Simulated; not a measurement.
# O⁴⁺ in [He] 2s2: an all-electron calculation

What are the levels of the oxygen ion O4+, how large are its shells, and how does its energy divide?

Method: non-relativistic Kohn-Sham, PBE, spin-polarised, spherical densities, point nucleus. Code: a radial shooting solver on a logarithmic mesh, Libxc functionals.

### Step 1. What is computed

* element: oxygen (Z = 8)
* charge: +4
* electrons: 4
* configuration: [He] 2s2

The outer shells:

O⁴⁺
```
[He] core
2s [↑↓]
```

### Step 2. The run

The run's settings:

```text
Z 8
configuration [He] 2s2
relativity non-relativistic
functional pbe,pbe
spin polarised
nucleus point
```

Started as:

```
$ python run_ks.py task.json out
```

All runs below come from this command, one after another.

What does the calculation give?

**Answer**, as computed:

| quantity | value |
| --- | --- |
| total energy | -68.30072 hartree |
| exchange-correlation share of it | 8.77 % |
| −T/E | 0.9987 |
| highest occupied level | 2s, -102.64 eV |
| most extended occupied level | 2s up, <r> = 0.932 bohr |
| radius at density 0.001 e/bohr³ | 2.13 bohr |
| maxima of the radial density | 2 |
| ionisation energy, NIST | 113.90 (exp.) eV |

The radial density shows 2 maxima for 2 occupied principal shells. The ratio −T/E is 0.9987; for a non-relativistic Coulomb system it is 1 up to the kinetic part of correlation. Minus the highest eigenvalue, 102.64 eV, is 90 % of the tabulated ionisation energy (113.90 eV). 

**Sources of the measured values.**

From NIST: ionisation energy of O⁴⁺ 113.899 eV.

The run behind this took 0.05 s on one thread of Intel Xeon Platinum 8488C. The host was shared with other jobs, which can slow a run.
